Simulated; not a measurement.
A high bulk conductivity rests on phonons with long mean free paths, and thin layers cut exactly those.

The yardstick is Si. Boundaries 100 nm apart add a scattering rate |v|/L to each mode. Flux 1 GW/m² across the layer.

Levels of theory: bulk κ: r²SCAN, phonon Boltzmann equation with three-phonon and isotope scattering, 300 K, full solution, mean over directions; bulk κ by relaxation time, film κ, the median mean free path: r²SCAN, phonon Boltzmann equation with three-phonon and isotope scattering, 300 K, relaxation-time approximation.

Runs started from generated or typed cells of the structure named: Ge; PbS; ZnTe; GaAs; PbSe; Si. Of the phases: the Γ and L minima of Ge lie closer than these levels can tell, and the real crystal has its minimum at L. Spin–orbit coupling is left out unless named.

Definitions used: share kept = film value/bulk value, both by relaxation time; drop = flux × thickness/κ; relative value = κ_film/κ_film,ref.

| crystal | bulk κ (W/(m·K)) | bulk κ, relaxation time (W/(m·K)) | κ at 100 nm (W/(m·K)) | median mean free path (nm) | measured κ near 300 K (W/(m·K)) | share kept (%) | temperature drop (K) | film κ (relative) |
|---|---|---|---|---|---|---|---|---|
| Ge (diamond type) | 57 | 54 | 21 | 160 | 58 | ___ | ___ | ___ |
| PbS (rock salt) | 1.8 | 1.5 | 1.4 | 1.6 | – | 93 | 71 | 0.029 |
| ZnTe (zinc blende) | 22 | 21 | 7.8 | 290 | 18 | ___ | ___ | ___ |
| GaAs (zinc blende) | 48 | 45 | 18 | 150 | – | 40 | 5.6 | 0.38 |
| BaO (rock salt) | 3.6 | 3.3 | 2.6 | 4.3 | – | 79 | 38 | 0.054 |
| PbSe (rock salt) | 1.1 | 0.83 | 0.80 | 1.6 | – | 96 | 130 | 0.0167 |
| Si (diamond type), reference | 150 | 150 | 48 | 220 | – | 32 | 2.1 | 1.00 |

Fill in the missing entries.


- ZnTe: share kept: 100 × 7.8/21 = 37 %; temperature drop: 1 GW/m² × 100 nm/7.8 = 13 K; relative film κ: 7.8/48 = 0.163.
- Ge: share kept: 100 × 21/54 = 39 %; temperature drop: 1 GW/m² × 100 nm/21 = 4.8 K; relative film κ: 21/48 = 0.44.

In order of relative film κ, highest first: Si (1.00 ± 0.18), Ge (0.44 ± 0.079) ≈ GaAs (0.38 ± 0.068), ZnTe (0.163 ± 0.029), BaO (0.054 ± 0.0098), PbS (0.029 ± 0.0052), PbSe (0.0167 ± 0.0030). The ± follows from allowances picked for this note (film κ 15 %, 10 % for the model), carried to first order and added in quadrature, each row's own inputs moving alone; ≈ joins neighbours closer than their two ± added in quadrature. 0 of the 6 others clearly beat the reference on this figure.

Bulk κ, computed minus measured: Ge −2 %, ZnTe +22 %.

Four-phonon, defect and interface scattering are left out, and supercells and meshes follow a common rule, not a convergence test for each crystal. Rows were sampled with a lean to familiar crystals, related or not, whatever their agreement with measurement; tables with many equal figures were not kept. As a rule kept out of such tables: 4f compounds, open-shell compounds run without a Hubbard term, cells found unstable in the tests at hand, cells close to a higher symmetry, and runs set to a pressure or over 12 % in volume from the crystal's fullest run. A dash marks a value that is not given here.

A measured value of the kinds listed is shown where the reference table holds a checked lead value of that kind for the structure, not marked there as doubtful, approximate or recalled, whatever its agreement with ours; values from the Materials Project, the COD, web pages and sources after 2024 are not used, and direct gaps only where our runs find the gap direct. Measured values: Ge κ (lattice; room temperature; 300 K), as given in arXiv:1611.05481. ZnTe κ (lattice; room temperature; 300 K), as given in Toher et al. 2017, arXiv:1611.05714. Differences from them hold thermal and zero-point effects unless the basis says static lattice.
